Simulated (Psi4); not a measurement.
# BLYP/def2-SVP run of C2H8Si (SMILES C[SiH2]C)

Aim: the energy change on altering one bond length of C2H8Si at BLYP/def2-SVP, from 2 runs. 

The results are computed with Psi4 1.11.

7 further runs of the same task are left out: 6 that didn't finish, 1 set aside as unsound or not needed.

**Experimental background.**

From NIST CCCBDB, for the gas: dipole moment 0.75 D.

How close the calculation comes is told below.

## (1) The structure to begin with

C2H8Si: 11 atoms, total charge 0, spin state singlet. As SMILES, `C[SiH2]C`. The shape is that of a PBE0-D4/def2-TZVP optimisation.

Bond lengths: C1–Si2 1.872 Å, Si2–C3 1.872 Å, C1–H4 1.092 Å, C1–H5 1.093 Å, C1–H6 1.093 Å, Si2–H7 1.491 Å, Si2–H8 1.491 Å, C3–H9 1.093 Å, C3–H10 1.092 Å, C3–H11 1.093 Å. Some angles: C1–Si2–C3 111.5°, C1–Si2–H7 109.5°, C1–Si2–H8 109.5°, C3–Si2–H7 109.5°, C3–Si2–H8 109.5°, Si2–C1–H4 111.0°, Si2–C1–H5 110.9°, Si2–C1–H6 110.9°, Si2–C3–H9 110.9°, Si2–C3–H10 111.0°.

## (2) Energy and forces at BLYP/def2-SVP

c2h8si.xyz reads:

```xyz
11
C2H8Si
C     -1.050200     0.967200    -0.661200
Si    -0.309200    -0.653200    -0.087600
C      1.346600    -0.392300     0.745700
H     -2.015800     0.806900    -1.146100
H     -0.391700     1.464600    -1.377800
H     -1.204900     1.644900     0.182100
H     -0.139900    -1.564200    -1.256100
H     -1.245100    -1.319300     0.863300
H      2.058200     0.075200     0.060400
H      1.772600    -1.342000     1.077400
H      1.244800     0.255200     1.620300
```

c2h8si.py reads:

```python
import psi4

psi4.set_memory(1600000000)
psi4.set_num_threads(1)
psi4.core.set_output_file('run.log', False)

with open('c2h8si.xyz') as f:
    atoms = ''.join(f.readlines()[2:])
m = psi4.geometry('0 1\n' + atoms + 'symmetry c1')

psi4.set_options({
    'basis': 'def2-SVP',
    'puream': True,
    'e_convergence': 1e-09,
    'd_convergence': 1e-08,
    'scf_type': 'pk',
    'dft_radial_points': 99,
    'dft_spherical_points': 590,
})

e, wfn = psi4.gradient("blyp", return_wfn=True)
psi4.oeprop(wfn, "MULLIKEN_CHARGES", "MAYER_INDICES", "QUADRUPOLE", title="BLYP")
print('gradient / Eh bohr^-1')
print(e.np.round(6))
print(f'energy = {wfn.energy():.10f} Eh')
```

The run is started by

```sh
$ python c2h8si.py
```

run.log, cut to the lines that bear on the results:

```text
[...]
  Running in c1 symmetry.
[...]
  Nuclear repulsion =  114.158504220796615
[...]
  Multiplicity = 1
[...]
  Nalpha       = 17
  Nbeta        = 17
[...]
    Number of basis functions: 86
[...]
   @RKS iter   1:  -369.69564366590453    2.11465e-02   1.22791e-02 DIIS/ADIIS
[...]
   @RKS iter  11:  -370.30359109501660   -8.58336e-12   4.49508e-09 DIIS
[...]
    Orbital Energies [Eh]
    ---------------------
    Doubly Occupied:
       1A    -65.450906     2A     -9.904268     3A     -9.904233
       4A     -5.041615     5A     -3.463823     6A     -3.463541
       7A     -3.463194     8A     -0.627246     9A     -0.602552
      10A     -0.435144    11A     -0.365269    12A     -0.361628
      13A     -0.345171    14A     -0.344812    15A     -0.273588
      16A     -0.271728    17A     -0.268282
[...]
  @RKS Final Energy:  -370.30359109501660
   => Energetics <=
    Nuclear Repulsion Energy =            114.1585042207966154
    One-Electron Energy =                -734.9472046370457292
    Two-Electron Energy =                 285.1537976476907374
    DFT Exchange-Correlation Energy =     -34.6686883264582519
    Empirical Dispersion Energy =           0.0000000000000000
    VV10 Nonlocal Energy =                  0.0000000000000000
    Total Energy =                       -370.3035910950165999
[...]
  -Total Gradient:
     Atom            X                  Y                   Z
    ------   -----------------  -----------------  -----------------
       1       -0.000558085568     0.001591880428    -0.000420769366
       2        0.002506703422     0.005241339960     0.000717960232
       3        0.001492372345     0.000450396617     0.000733813792
       4        0.009647790413     0.001134232458     0.004895401317
       5       -0.006147862607    -0.005234626771     0.007112564133
       6        0.001743465657    -0.007015052680    -0.008042820878
       7       -0.000502796152     0.003161959648     0.003921796321
       8        0.003199465056     0.002353745481    -0.003169971236
       9       -0.007339349297    -0.004553232576     0.006406009253
      10       -0.004582307274     0.009162327094    -0.003448514388
      11        0.000537552407    -0.006299226869    -0.008706337673
[...]
 Multipole Moments:
 ------------------------------------------------------------------------------------
     Multipole            Electronic (a.u.)      Nuclear  (a.u.)        Total (a.u.)
 ------------------------------------------------------------------------------------
 L = 1.  Multiply by 2.5417464519 to convert [e a0] to [Debye]
 Dipole X            :         -0.5556984            0.6948138            0.1391154
 Dipole Y            :         -1.1416174            1.4281526            0.2865352
 Dipole Z            :         -0.1576815            0.1971487            0.0394672
 Magnitude           :                                                    0.3209567
 L = 2.  Multiply by 1.3450342976 to convert [e a0^2] to [Debye ang]
 Quadrupole XX       :       -145.9968127          124.3677831          -21.6290297
 Quadrupole XY       :         39.0987536          -39.5246780           -0.4259244
[...]
  Mulliken Charges: (a.u.)
   Center  Symbol    Alpha    Beta     Spin     Total
       1     C     3.07733  3.07733  0.00000 -0.15465
       2    SI     6.81463  6.81463  0.00000  0.37074
       3     C     3.07737  3.07737  0.00000 -0.15474
       4     H     0.48572  0.48572  0.00000  0.02856
       5     H     0.48802  0.48802  0.00000  0.02395
       6     H     0.48803  0.48803  0.00000  0.02394
       7     H     0.55357  0.55357  0.00000 -0.10714
       8     H     0.55357  0.55357  0.00000 -0.10714
       9     H     0.48803  0.48803  0.00000  0.02395
      10     H     0.48571  0.48571  0.00000  0.02858
      11     H     0.48802  0.48802  0.00000  0.02395
[...]
```

On the terminal:

```text
gradient / Eh bohr^-1
[[-0.000558  0.001592 -0.000421]
 [ 0.002507  0.005241  0.000718]
 [ 0.001492  0.00045   0.000734]
 [ 0.009648  0.001134  0.004895]
 [-0.006148 -0.005235  0.007113]
 [ 0.001743 -0.007015 -0.008043]
 [-0.000503  0.003162  0.003922]
 [ 0.003199  0.002354 -0.00317 ]
 [-0.007339 -0.004553  0.006406]
 [-0.004582  0.009162 -0.003449]
 [ 0.000538 -0.006299 -0.008706]]
energy = -370.3035910950 Eh
```

Run time: 34 s. Hardware: 1 thread of AMD EPYC 7R43 (Zen 3), shared host; peak memory 0.97 GiB.

## (3) The distorted shape: a single-point energy at BLYP/def2-SVP

c2h8si.in reads:

```
memory 1.6 GB

molecule m {
  0 1
  C
  Si 1 1.871842
  C 2 1.871933 1 111.46415
  H 1 1.09234 2 111.03443 3 -179.99469
  H 1 1.092952 4 107.9583 2 121.73622
  H 1 1.9672 4 107.96332 5 116.52298
  H 2 1.4913 1 109.49062 4 58.71841
  H 2 1.491244 7 107.33853 3 -118.7562
  H 3 1.092962 2 110.87928 8 178.73457
  H 3 1.092443 9 107.9592 2 121.83466
  H 3 1.092952 10 107.96117 9 -116.52088
  symmetry c1
  no_reorient
  no_com
}

set globals {
  basis                def2-SVP
  reference            rks
  puream               true
  e_convergence        1e-09
  d_convergence        1e-08
  scf_type             pk
  dft_radial_points    99
  dft_spherical_points 590
}

e_tot, wfn = energy('blyp', return_wfn=True)
oeprop(wfn, 'MULLIKEN_CHARGES', 'WIBERG_LOWDIN_INDICES', 'MAYER_INDICES', title='BLYP')
print_variables()
```

The run is started by

```sh
$ psi4 c2h8si.in c2h8si.out -n 1
```

c2h8si.out, cut to the lines that bear on the results:

```text
[...]
  Running in c1 symmetry.
[...]
  Nuclear repulsion =  111.857847263234916
[...]
  Multiplicity = 1
[...]
  Nalpha       = 17
  Nbeta        = 17
[...]
    Number of basis functions: 86
[...]
   @RKS iter   1:  -369.40553141559053    1.36227e-01   1.30649e-02 DIIS/ADIIS
[...]
   @RKS iter  13:  -370.19108620706612   -3.24007e-12   3.05196e-09 DIIS
[...]
  @RKS Final Energy:  -370.19108620706612
   => Energetics <=
    Nuclear Repulsion Energy =            111.8578472632349161
    One-Electron Energy =                -730.1327727034749842
    Two-Electron Energy =                 282.5930586865334817
    DFT Exchange-Correlation Energy =     -34.5092194533595347
    Empirical Dispersion Energy =           0.0000000000000000
    VV10 Nonlocal Energy =                  0.0000000000000000
    Total Energy =                       -370.1910862070661210
[...]
 Multipole Moments:
 ------------------------------------------------------------------------------------
     Multipole            Electronic (a.u.)      Nuclear  (a.u.)        Total (a.u.)
 ------------------------------------------------------------------------------------
 L = 1.  Multiply by 2.5417464519 to convert [e a0] to [Debye]
 Dipole X            :         -0.8674031            0.5735899           -0.2938133
 Dipole Y            :          1.5567824           -1.6543951           -0.0976127
 Dipole Z            :          1.1932975           -1.1536181            0.0396793
 Magnitude           :                                                    0.3121361
[...]
  Mulliken Charges: (a.u.)
   Center  Symbol    Alpha    Beta     Spin     Total
       1     C     3.08896  3.08896  0.00000 -0.17791
       2    SI     6.80930  6.80930  0.00000  0.38140
       3     C     3.07614  3.07614  0.00000 -0.15229
       4     H     0.47517  0.47517  0.00000  0.04966
       5     H     0.47691  0.47691  0.00000  0.04618
       6     H     0.51779  0.51779  0.00000 -0.03558
       7     H     0.54771  0.54771  0.00000 -0.09542
       8     H     0.54972  0.54972  0.00000 -0.09943
       9     H     0.48787  0.48787  0.00000  0.02425
      10     H     0.48617  0.48617  0.00000  0.02766
      11     H     0.48426  0.48426  0.00000  0.03148
[...]
```

Wall time 29 s (1 thread of AMD EPYC 7R43 (Zen 3), shared host); peak memory 0.97 GiB.

## (4) Outcome

At BLYP/def2-SVP:

| quantity | value |
| --- | --- |
| first shape: total energy | -370.30359 Eh |
| first shape: dipole moment | 0.82 D |
| first shape: HOMO energy | -7.30 eV |
| first shape: LUMO energy | 0.84 eV |
| first shape: HOMO–LUMO gap | 8.14 eV |
| first shape: largest force on an atom | 0.559 eV/Å |
| distorted shape: total energy | -370.19109 Eh |
| distorted shape: dipole moment | 0.79 D |
| distorted shape: HOMO energy | -6.76 eV |
| distorted shape: LUMO energy | -2.71 eV |
| distorted shape: HOMO–LUMO gap | 4.05 eV |
| energy change with the C1–H6 bond stretched from 1.093 to 1.967 Å | 3.061 eV |

What this shows: With the C1–H6 bond stretched from 1.093 to 1.967 Å the energy rises by 3.06 eV (71 kcal/mol). The first shape isn't relaxed at this level, so the change isn't measured from a minimum. A restricted reference can't describe the breaking bond well at this length. The largest force (first shape) is 0.56 eV/Å: the shape isn't a stationary point for this species at this level. The measured dipole moment is 0.75 D (NIST CCCBDB); the computed value is 0.07 D (9 %) too high.
